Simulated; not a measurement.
# Mg₂+ (doublet): one geometry, many settings at distance Mg1–Mg2 = 5.554 Å

What do other methods and options give for Mg₂+ (doublet) at this geometry, and how long do they take?

The runs use an electronic-structure code, Gaussian basis; the settings change from run to run.

37 further runs of the same task are left out: 32 that didn't finish, 5 set aside as unsound or not needed.

## 1. What is computed

The geometry derives from a PBE0/def2-TZVP stationary point (not a proven minimum). One bond is set to the value named and the two fragments are kept rigid.

2 atoms, charge 1, spin multiplicity 2.

Atoms are counted from 1 here; the program's logs count them from 0.

No contacts short enough for the rule that draws bonds.

## 2. BCCD/def2-SVP

Contents of in.yaml:

```yaml
crystal:
  periodic: [false, false, false]
  atoms:
    - {symbol: Mg, position_ang: [0.000000, 0.000000, 0.000000]}
    - {symbol: Mg, position_ang: [0.000000, 0.000000, 5.554000]}
basis:
  gaussian: {orbitals: def2-SVP}
total_charge: 1
magnetization: {spin_polarized: true, initial_magnetization: 1}
hamiltonian: {xc: {name: PBE}}
correlation: {method: bccd, electrons: outside_noble_gas}
```

Started as:

```sh
$ dft run in.yaml --threads 1 --pin off --events-out ev --progress --plain --max-ram 2393MiB
```

The program printed:

```text
Functional definition: PBE
  name "PBE"
  cite "Perdew, Burke & Ernzerhof, Phys. Rev. Lett. 77, 3865 (1996) doi:10.1103/PhysRevLett.77.3865"
  parent pbe
  parameter kappa = 0.804
  parameter beta = 0.06672455060314922
  exchange = pbe_x(kappa = kappa, mu = beta*pi^2/3)
  correlation = pbe_c(beta = beta)
288 factors; integrals over basis functions are off by at most 5.3e-4 eV
mean field evaluation 1: about -10870.8864 eV, gradient 9.1e-1 eV
mean field evaluation 2: about -10870.8861 eV, gradient 9.2e-1 eV
mean field evaluation 4: about -10870.9077 eV, gradient 6.2e-2 eV
mean field evaluation 8: about -10870.9079 eV, gradient 2.8e-3 eV
mean field evaluation 16: about -10870.7317 eV, gradient 1.2e-2 eV
mean field -10870.90786645 eV, -399.4984955261 hartree, gradient 1.7e-6 eV, S^2 0.751177; 3 other end points of the search recorded, 0 dependent functions left out
10 core orbitals not correlated: weight in the atoms' cores, before any rotation towards them, 1.000 or more for the frozen orbitals, at most 0.000 for the correlated occupied ones
reference -10852.53742550 eV, -398.8233942730 hartree; 2, 1 occupied and 24, 25 virtual orbitals, 288 factors
second order -0.67292917 eV of doubles, -0.10252750 eV of singles
cycle   1  -0.81477656 eV  change   -2.9e-1 eV  update   7.5e-2
cycle   2  -1.07210223 eV  change   -2.6e-1 eV  update   4.4e-2
cycle   3  -1.09999444 eV  change   -2.8e-2 eV  update   1.4e-2
cycle   4  -1.13288946 eV  change   -3.3e-2 eV  update   4.9e-3
cycle   5  -1.10998677 eV  change    2.3e-2 eV  update   3.8e-3
cycle   6  -1.12066314 eV  change   -1.1e-2 eV  update   2.0e-3
cycle   7  -1.12107671 eV  change   -4.1e-4 eV  update   1.2e-3
cycle   8  -1.11909201 eV  change    2.0e-3 eV  update   9.2e-4
cycle   9  -1.11809801 eV  change    9.9e-4 eV  update   5.0e-4
cycle  10  -1.11687370 eV  change    1.2e-3 eV  update   2.7e-4
cycle  11  -1.11672062 eV  change    1.5e-4 eV  update   5.8e-5
cycle  12  -1.11675022 eV  change   -3.0e-5 eV  update   2.0e-5
cycle  13  -1.11675235 eV  change   -2.1e-6 eV  update   9.5e-6
cycle  14  -1.11675213 eV  change    2.2e-7 eV  update   3.8e-6
cycle  15  -1.11674932 eV  change    2.8e-6 eV  update   1.4e-6
cycle  16  -1.11674947 eV  change   -1.5e-7 eV  update   4.8e-7
WARN: these amplitudes may be one of several solutions (largest doubles amplitude 0.10, level shift 4.74 eV)
Total energy: -10853.65417497 eV, -398.8644340591 hartree
```

Run time: 1.7 s. Hardware: 1 thread of Arm Neoverse V2, shared host.

From the report: ⟨S²⟩ of the determinant 0.751 (pure doublet: 0.75); correlation -1.1167 eV; largest double amplitude 0.10. The report flags that the cluster equations may have other roots.

## 3. BCCD(T) on UHF/aug-cc-pVDZ

Contents of in.yaml:

```yaml
crystal:
  periodic: [false, false, false]
  atoms:
    - {symbol: Mg, position_ang: [0.000000, 0.000000, 0.000000]}
    - {symbol: Mg, position_ang: [0.000000, 0.000000, 5.554000]}
basis:
  gaussian: {orbitals: aug-cc-pVDZ}
total_charge: 1
magnetization: {spin_polarized: true, initial_magnetization: 1}
hamiltonian: {pseudopotentials: {relativity: scalar}}
correlation: {method: bccd_t, electrons: outside_noble_gas}
accuracy: high
scf: {lower_state_search: off}
output: {forces: true}
```

The command is unchanged.

The program printed:

```text
Functional definition: HF
  name "HF"
  cite "Fock, Z. Phys. 61, 126 (1930) doi:10.1007/BF01340294"
  parent pbe
  exchange = exact_x
  correlation = 0
these checks for a lower state are left out or cut short: starts, cluster_reference, orbital_swaps, neighbouring_geometries, increment
972 factors; integrals over basis functions are off by at most 3.0e-9 eV
mean field evaluation 1: about -10871.9228 eV, gradient 1.2e0 eV
mean field evaluation 2: about -10871.9229 eV, gradient 1.2e0 eV
mean field evaluation 4: about -10872.0246 eV, gradient 4.7e-1 eV
mean field evaluation 8: about -10872.0648 eV, gradient 4.5e-2 eV
mean field -10872.06482472 eV, -399.5410129583 hartree, gradient 1.6e-8 eV, S^2 0.914006; 0 other end points of the search recorded, 0 dependent functions left out
10 core orbitals not correlated: weight in the atoms' cores, before any rotation towards them, 1.000 or more for the frozen orbitals, at most 0.000 for the correlated occupied ones
reference -10872.06482472 eV, -399.5410129583 hartree; 2, 1 occupied and 42, 43 virtual orbitals, 972 factors
second order -0.55890089 eV of doubles, -0.00000000 eV of singles
cycle   1  -0.64350570 eV  change   -1.9e-1 eV  update   6.6e-2
cycle   2  -0.84177494 eV  change   -2.0e-1 eV  update   4.5e-2
cycle   3  -0.89743305 eV  change   -5.6e-2 eV  update   2.6e-2
cycle   4  -0.92596229 eV  change   -2.9e-2 eV  update   1.3e-2
cycle   5  -0.90434500 eV  change    2.2e-2 eV  update   5.7e-3
cycle   6  -0.92487035 eV  change   -2.1e-2 eV  update   3.1e-3
cycle   7  -0.91774170 eV  change    7.1e-3 eV  update   2.1e-3
cycle   8  -0.91478881 eV  change    3.0e-3 eV  update   7.9e-4
cycle   9  -0.91628989 eV  change   -1.5e-3 eV  update   3.3e-4
cycle  10  -0.91585217 eV  change    4.4e-4 eV  update   1.4e-4
cycle  11  -0.91591675 eV  change   -6.5e-5 eV  update   4.8e-5
cycle  12  -0.91590600 eV  change    1.1e-5 eV  update   1.7e-5
cycle  13  -0.91590057 eV  change    5.4e-6 eV  update   5.0e-6
cycle  14  -0.91589941 eV  change    1.2e-6 eV  update   1.7e-6
cycle  15  -0.91589941 eV  change    6.6e-9 eV  update   6.0e-7
cycle  16  -0.91589925 eV  change    1.5e-7 eV  update   2.3e-7
cycle  17  -0.91589921 eV  change    4.7e-8 eV  update   9.6e-8
cycle  18  -0.91589911 eV  change    9.6e-8 eV  update   4.6e-8
cycle  19  -0.91589912 eV  change   -1.2e-8 eV  update   2.5e-8
cycle  20  -0.91589918 eV  change   -5.3e-8 eV  update   1.1e-7
cycle  21  -0.91589913 eV  change    4.9e-8 eV  update   5.6e-8
cycle  22  -0.91589914 eV  change   -1.6e-8 eV  update   1.6e-8
cycle  23  -0.91589915 eV  change   -9.0e-9 eV  update   6.8e-9
cycle  24  -0.91589915 eV  change  -4.8e-10 eV  update   3.5e-9
cycle  25  -0.91589915 eV  change   9.4e-10 eV  update   1.9e-9
cycle  26  -0.91589915 eV  change  -1.7e-10 eV  update   1.2e-9
cycle  27  -0.91589915 eV  change  -3.1e-10 eV  update  8.3e-10
cycle  28  -0.91589915 eV  change  -1.1e-10 eV  update  7.3e-10
cycle  29  -0.91589915 eV  change   6.3e-11 eV  update  6.4e-10
cycle  30  -0.91589915 eV  change   9.5e-11 eV  update  5.2e-10
cycle  31  -0.91589915 eV  change  -1.6e-11 eV  update  3.1e-10
cycle  32  -0.91589915 eV  change  -6.4e-11 eV  update  1.1e-10
perturbative correction -0.00888935 eV, -0.0003266775 hartree
WARN: these amplitudes may be one of several solutions (largest doubles amplitude 0.09, level shift 2.54 eV)
the calculation of the forces begins
mean field evaluation 16: about -10872.0637 eV, gradient 1.5e-2 eV
Total energy: -10872.98961322 eV, -399.5749983088 hartree
Relativity: scalar
Atom 0 at     0.000000     0.000000     0.000000 Å, force    -0.000000    -0.000000     0.223420 eV/Å
Atom 1 at     0.000000     0.000000     5.554000 Å, force     0.000000     0.000000    -0.223420 eV/Å
Dipole moment:    -0.000000    -0.000000     0.000000 e Å
Checks for a lower state left out: starts, cluster_reference, orbital_swaps, neighbouring_geometries, increment
```

Wall time 6 s (1 thread of Arm Neoverse V2, shared host); peak memory 0.34 GiB.

From the report: ⟨S²⟩ of the determinant 0.914 (pure doublet: 0.75); correlation -0.9248 eV; largest double amplitude 0.09. The report flags that the cluster equations may have other roots.

## 4. CCSD(T) on UHF/def2-SVPD

Contents of in.yaml:

```yaml
crystal:
  periodic: [false, false, false]
  atoms:
    - {symbol: Mg, position_ang: [0.000000, 0.000000, 0.000000]}
    - {symbol: Mg, position_ang: [0.000000, 0.000000, 5.554000]}
basis:
  gaussian: {orbitals: def2-SVPD}
total_charge: 1
magnetization: {spin_polarized: true, initial_magnetization: 1}
correlation: {method: ccsd_t, electrons: valence}
```

Same command.

The program printed:

```text
Functional definition: HF
  name "HF"
  cite "Fock, Z. Phys. 61, 126 (1930) doi:10.1007/BF01340294"
  parent pbe
  exchange = exact_x
  correlation = 0
310 factors; integrals over basis functions are off by at most 5.1e-4 eV
mean field evaluation 1: about -10852.7447 eV, gradient 1.2e0 eV
mean field evaluation 2: about -10852.7474 eV, gradient 1.2e0 eV
mean field evaluation 4: about -10852.8496 eV, gradient 4.6e-1 eV
mean field evaluation 8: about -10852.8947 eV, gradient 5.7e-2 eV
mean field evaluation 16: about -10852.8948 eV, gradient 1.6e-6 eV
mean field evaluation 32: about -10852.8948 eV, gradient 5.2e-5 eV
mean field evaluation 64: about -10852.6526 eV, gradient 1.8e0 eV
mean field evaluation 96: about -10852.8475 eV, gradient 4.0e-1 eV
mean field evaluation 128: about -10852.4282 eV, gradient 8.2e-3 eV
mean field evaluation 160: about -10852.3941 eV, gradient 9.8e-1 eV
mean field evaluation 192: about -10849.6203 eV, gradient 8.5e-1 eV
mean field evaluation 224: about -10852.8946 eV, gradient 7.7e-2 eV
mean field evaluation 256: about -10849.6837 eV, gradient 2.0e-3 eV
mean field -10852.89475183 eV, -398.8365257735 hartree, gradient 1.6e-6 eV, S^2 0.923421; 11 other end points of the search recorded, 0 dependent functions left out
determinant -10852.89475183 eV, -398.8365257735 hartree, with singles and doubles -10854.12954284 eV, -398.8819035060 hartree
determinant -10852.42822021 eV, -398.8193810527 hartree, with singles and doubles -10853.81499761 eV, -398.8703441820 hartree
determinant -10850.06649986 eV, -398.7325894306 hartree, with singles and doubles -10851.72544333 eV, -398.7935544787 hartree
determinant -10849.68374196 eV, -398.7185233372 hartree, with singles and doubles -10851.30107343 eV, -398.7779591725 hartree
determinant -10852.89475183 eV, -398.8365257735 hartree, with singles and doubles -10854.13375194 eV, -398.8820581878 hartree
determinant -10852.42822021 eV, -398.8193810527 hartree, with singles and doubles -10853.82175032 eV, -398.8705923398 hartree
2 core orbitals not correlated: weight in the atoms' cores, before any rotation towards them, 1.000 or more for the frozen orbitals, at most 0.000 for the correlated occupied ones
reference -10852.89475183 eV, -398.8365257735 hartree; 10, 9 occupied and 30, 31 virtual orbitals, 310 factors
second order -0.86142418 eV of doubles, -0.00000000 eV of singles
cycle   1  -0.94413595 eV  change   -1.9e-1 eV  update   6.8e-2
cycle   2  -1.13982099 eV  change   -2.0e-1 eV  update   4.5e-2
cycle   3  -1.19663248 eV  change   -5.7e-2 eV  update   2.5e-2
cycle   4  -1.23025914 eV  change   -3.4e-2 eV  update   1.3e-2
cycle   5  -1.23479093 eV  change   -4.5e-3 eV  update   6.2e-3
cycle   6  -1.23692783 eV  change   -2.1e-3 eV  update   2.7e-3
cycle   7  -1.23934676 eV  change   -2.4e-3 eV  update   1.3e-3
cycle   8  -1.23876185 eV  change    5.8e-4 eV  update   5.7e-4
cycle   9  -1.23899289 eV  change   -2.3e-4 eV  update   2.7e-4
cycle  10  -1.23901095 eV  change   -1.8e-5 eV  update   1.2e-4
cycle  11  -1.23904256 eV  change   -3.2e-5 eV  update   5.7e-5
cycle  12  -1.23900326 eV  change    3.9e-5 eV  update   2.2e-5
cycle  13  -1.23899729 eV  change    6.0e-6 eV  update   6.8e-6
cycle  14  -1.23899912 eV  change   -1.8e-6 eV  update   2.5e-6
perturbative correction -0.01921590 eV, -0.0007061712 hartree
WARN: these amplitudes may be one of several solutions (largest doubles amplitude 0.10, level shift 2.40 eV)
Total energy: -10854.15296685 eV, -398.8827643226 hartree
```

Wall time 6.5 s (1 thread of Arm Neoverse V2, shared host).

From the report: ⟨S²⟩ of the determinant 0.923 (pure doublet: 0.75); correlation -1.2582 eV; T1 0.031; largest double amplitude 0.10. The report flags that the cluster equations may have other roots.

## 5. NEVPT2(3,9)/6-31++G**

Contents of in.yaml:

```yaml
crystal:
  periodic: [false, false, false]
  atoms:
    - {symbol: Mg, position_ang: [0.000000, 0.000000, 0.000000]}
    - {symbol: Mg, position_ang: [0.000000, 0.000000, 5.554000]}
basis:
  gaussian: {orbitals: "6-31++G**"}
total_charge: 1
magnetization: {spin_polarized: false, initial_magnetization: 1}
correlation: {method: sc_nevpt2, electrons: outside_noble_gas, active_space: {window: {electrons: 3, orbitals: 9}, states: [{multiplicity: 2, weights: [0.5, 1]}], root: 1}}
```

Same command.

The program printed:

```text
Functional definition: HF
  name "HF"
  cite "Fock, Z. Phys. 61, 126 (1930) doi:10.1007/BF01340294"
  parent pbe
  exchange = exact_x
  correlation = 0
626 factors; integrals over basis functions are off by at most 2.1e-7 eV
mean field evaluation 1: about -10855.9441 eV, gradient 1.2e0 eV
mean field evaluation 2: about -10855.9474 eV, gradient 1.3e0 eV
mean field evaluation 4: about -10855.9833 eV, gradient 4.4e-2 eV
mean field evaluation 8: about -10855.9836 eV, gradient 7.9e-7 eV
mean field evaluation 16: about -10856.0004 eV, gradient 1.5e0 eV
mean field evaluation 32: about -10855.9836 eV, gradient 6.3e-5 eV
mean field evaluation 64: about -10856.0894 eV, gradient 1.0e-1 eV
mean field -10856.08954453 eV, -398.9539322396 hartree, gradient 2.8e-6 eV, S^2 0.750000; 8 other end points of the search recorded, 0 dependent functions left out
reference -10855.98361023 eV, -398.9500392259 hartree; 12, 11 occupied and 34, 35 virtual orbitals, 626 factors
state -10857.00226673 eV, -398.9874741620 hartree
state -10856.70760603 eV, -398.9766455810 hartree
state -10857.00226673 eV, -398.9874741620 hartree; corrected -10857.06448100 eV, -398.9897604941 hartree
state -10856.70760603 eV, -398.9766455810 hartree; corrected -10856.77549282 eV, -398.9791403745 hartree
Total energy: -10856.77549282 eV, -398.9791403745 hartree
```

Wall time 3.9 s (1 thread of Arm Neoverse V2, shared host).

From the report: 100 determinants; active occupations (of the averaged states) 1.55, 1.28, 0.05, 0.02, 0.02, 0.02, 0.02, 0.02, 0.01.

## 6. The runs in one table

 † marks a result that the program doubts.

| level | correlated | functions | energy (eV) | time |
| --- | --- | --- | --- | --- |
| BCCD/def2-SVP (on PBE orbitals) † | outside noble gas | 36 | -10853.6542 | 1.7 s |
| BCCD(T) on UHF/aug-cc-pVDZ (relativity set) † | outside noble gas | 54 | -10872.9896 | 6 s |
| CCSD(T) on UHF/def2-SVPD † | valence | 42 | -10854.1530 | 6.5 s |
| NEVPT2(3,9)/6-31++G** (excited root 1 of an average) | outside noble gas | 46 | -10856.7755 | 3.9 s |

## 7. What came out

```
quantity                                     value
    runs                                         4
quickest  BCCD/def2-SVP (on PBE orbitals) †, 1.7 s
 slowest         CCSD(T) on UHF/def2-SVPD †, 6.5 s
```

In words: Total energies in different bases, with other cores or another treatment of relativity can't be set against each other. CCSD(T) on UHF/def2-SVPD † took 4 times as long as BCCD/def2-SVP (on PBE orbitals) †; the jobs differ in more than the method.
